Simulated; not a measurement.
A calculation on cubic perovskite BaSnO₃ returned lattice constant a 4.122 Å, bulk modulus 151 GPa, cohesive energy 5.47 eV/atom, elastic constant C11 284 GPa, elastic constant C44 94.7 GPa, Voigt–Reuss–Hill shear modulus 96.7 GPa.

For reference: lattice constant a 4.116 Å (measured, temperature not stated, no zero-point or thermal correction; as tabulated in Lee et al. (2017), arXiv:1707.09778).

Task: Which level of theory produced these numbers?
(A) PBEsol
(B) LDA
(C) HSE06
(D) r²SCAN

Result: A, PBEsol

The others give: r²SCAN 4.131 Å, 158 GPa, 5.23 eV/atom, 292 GPa, 104 GPa, 103 GPa; LDA 4.083 Å, 166 GPa, 6.09 eV/atom, 311 GPa, 99.9 GPa, 103 GPa; HSE06 4.122 Å, 160 GPa, 4.87 eV/atom, 293 GPa, 104 GPa, 102 GPa.

Unless a cell is named, each level is at its own relaxed cell (HSE06 14.00, LDA 13.61, PBEsol 14.01, r²SCAN 14.10 Å³/atom).

The program's density-functional and Hartree–Fock values are scalar-relativistic unless marked +SOC, with PAW data made under PBE.
